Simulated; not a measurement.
**Al₂ (triplet): trial inputs and their diagnosis**

3 inputs are run for Al₂ (triplet) as typed; the log has to tell whether the result can be used and what must change.

Computed with an electronic-structure code, Gaussian basis. Level: the settings change from run to run.

10 further runs of the same task are left out: 4 that didn't finish, 6 set aside as unsound or not needed.

### Step 1. The geometry

The geometry is a PBE0/def2-TZVP stationary point (not a proven minimum) of the parent state, kept for this charge and spin.

2 atoms, charge 0, spin multiplicity 3.

Atoms are counted from 1 here; the program's logs count them from 0.

No contacts short enough for the rule that draws bonds.

### Step 2. Attempt 1

The input, in.yaml:

```yaml
crystal:
  periodic: [false, false, false]
  atoms:
    - {symbol: Al, position_ang: [0.000000, 0.000000, 0.000000]}
    - {symbol: Al, position_ang: [0.000000, 0.000000, 3.031047]}
basis:
  gaussian: {orbitals: def2-SVPD}
magnetization: {spin_polarized: false, initial_magnetization: 2}
correlation: {method: sc_nevpt2, electrons: outside_noble_gas, active_space: {window: {electrons: 2, orbitals: 3}}}
scf: {lower_state_search: light}
output: {forces: true}
```

Command:

```
> dft run in.yaml --threads 1 --pin off --events-out ev --progress --plain --max-ram 2176MiB
```

Standard output:

```text
Functional definition: HF
  name "HF"
  cite "Fock, Z. Phys. 61, 126 (1930) doi:10.1007/BF01340294"
  parent pbe
  exchange = exact_x
  correlation = 0
424 factors; integrals over basis functions are off by at most 8.4e-4 eV
mean field evaluation 1: about -13159.2524 eV, gradient 2.7e0 eV
mean field evaluation 2: about -13159.2653 eV, gradient 2.7e0 eV
mean field evaluation 4: about -13159.4549 eV, gradient 4.2e-1 eV
mean field evaluation 8: about -13159.4615 eV, gradient 8.3e-4 eV
mean field evaluation 16: about -13159.3573 eV, gradient 2.3e0 eV
mean field evaluation 32: about -13158.8804 eV, gradient 1.2e-6 eV
mean field evaluation 64: about -13159.4597 eV, gradient 1.8e-1 eV
mean field evaluation 96: about -13159.4411 eV, gradient 4.8e-1 eV
mean field -13159.46153331 eV, -483.6012915457 hartree, gradient 1.4e-6 eV, S^2 2.000000; 13 other end points of the search recorded, 0 dependent functions left out
reference -13159.46153331 eV, -483.6012915457 hartree; 14, 12 occupied and 34, 36 virtual orbitals, 424 factors
state -13159.46153331 eV, -483.6012915457 hartree
state -13159.46153331 eV, -483.6012915457 hartree; corrected -13161.72728296 eV, -483.6845563095 hartree
WARN: 1 active orbitals are nearly empty or full. The corrections depend on them more than the energy does, and are more stable in an active space without them
the calculation of the forces begins
Error: an active orbital is full or empty, and SC-NEVPT2 has no forces then: leave it out of the active space
```

Wall time 1.6 s (1 thread of Arm Neoverse V1, shared host).

Diagnosis: The run stopped with an error. It says: «an active orbital is full or empty, and SC-NEVPT2 has no forces then: leave it out of the active space». Cure: drop the forces, or choose an active space whose orbitals are all partly filled.

### Step 3. Attempt 2

The input, in.yaml:

```yaml
crystal:
  periodic: [false, false, false]
  atoms:
    - {symbol: Al, position_ang: [0.000000, 0.000000, 0.000000]}
    - {symbol: Al, position_ang: [0.000000, 0.000000, 3.031047]}
basis:
  gaussian: {orbitals: "6-31G*"}
magnetization: {spin_polarized: false, initial_magnetization: 2}
correlation: {method: sc_nevpt2, electrons: outside_noble_gas, active_space: {window: {electrons: 2, orbitals: 1}}}
accuracy: high
```

The command is unchanged.

Standard output:

```text
Functional definition: HF
  name "HF"
  cite "Fock, Z. Phys. 61, 126 (1930) doi:10.1007/BF01340294"
  parent pbe
  exchange = exact_x
  correlation = 0
628 factors; integrals over basis functions are off by at most 2.7e-9 eV
mean field evaluation 1: about -13162.8474 eV, gradient 2.6e0 eV
mean field evaluation 2: about -13162.8710 eV, gradient 2.7e0 eV
mean field evaluation 4: about -13163.0268 eV, gradient 3.3e-1 eV
mean field evaluation 8: about -13163.0314 eV, gradient 3.3e-4 eV
mean field evaluation 16: about -13163.0314 eV, gradient 2.6e-8 eV
mean field evaluation 32: about -13162.4512 eV, gradient 8.9e-2 eV
mean field evaluation 64: about -13162.7544 eV, gradient 7.7e-1 eV
mean field evaluation 96: about -13162.8779 eV, gradient 1.1e0 eV
mean field evaluation 128: about -13163.0311 eV, gradient 5.6e-2 eV
mean field -13163.03137721 eV, -483.7324808892 hartree, gradient 2.7e-8 eV, S^2 2.000000; 13 other end points of the search recorded, 0 dependent functions left out
reference -13163.03137721 eV, -483.7324808892 hartree; 14, 12 occupied and 24, 26 virtual orbitals, 628 factors
Error: 2 electrons in 1 orbitals form no window around the highest filled level of the reference
```

It took 0.99 s on 1 thread of Arm Neoverse V1, shared host.

Diagnosis: The run stopped with an error. The active window can't be built from these electrons and orbitals. Fix: choose counts that fit the spin, the electrons and the basis.

### Step 4. Attempt 3

The input, in.yaml:

```yaml
crystal:
  periodic: [false, false, false]
  atoms:
    - {symbol: Al, position_ang: [0.000000, 0.000000, 0.000000]}
    - {symbol: Al, position_ang: [0.000000, 0.000000, 3.031047]}
basis:
  gaussian: {orbitals: cc-pVDZ}
magnetization: {spin_polarized: false, initial_magnetization: 2}
correlation: {method: full_ci, electrons: outside_noble_gas}
scf: {lower_state_search: off}
```

Same command.

Standard output:

```text
Error: YAML parse error: error: line 9 column 23: unknown variant `full_ci`, expected one of mp2, rpa, ccsd, ccsd_t, bccd, bccd_t, ccsdt, ccsdt_q, ccsdt_q_b, ccsdtq, fci, sc_nevpt2, fic_nevpt4_sd, fic_mrcisd_q, fic_mrcisd_q_relaxed
  --> <input>:9:23
   |
 7 |   gaussian: {orbitals: cc-pVDZ}
 8 | magnetization: {spin_polarized: false, initial_magnetization: 2}
 9 | correlation: {method: full_ci, electrons: outside_noble_gas}
   |                       ^ unknown variant `full_ci`, expected one of mp2, rpa, ccsd, ccsd_t, bccd, bccd_t, ccsdt, ccsdt_q, ccsdt_q_b, ccsdtq, fci, sc_nevpt2, fic_nevpt4_sd, fic_mrcisd_q, fic_mrcisd_q_relaxed
10 | scf: {lower_state_search: off}
   |
```

Wall time 0.03 s (1 thread of Arm Neoverse V1, shared host).

What is wrong: The run was refused. The method's name isn't one that the program knows. Fix: name one from the list in the message.

### Step 5. How the runs ended

```csv
attempt,level,ended,cause,time
1,"NEVPT2(2,3)/def2-SVPD",stopped by an error,"an active orbital is full or empty, and SC-NEVPT2 has no forces then: leave it out of the active space",1.6 s
2,"NEVPT2(2,1)/6-31G*",stopped by an error,the active window can't be built from these electrons and orbitals,0.99 s
3,'full_ci'/cc-pVDZ,refused,the method's name isn't one that the program knows,0.03 s
```

2 stopped by an error, 1 refused.
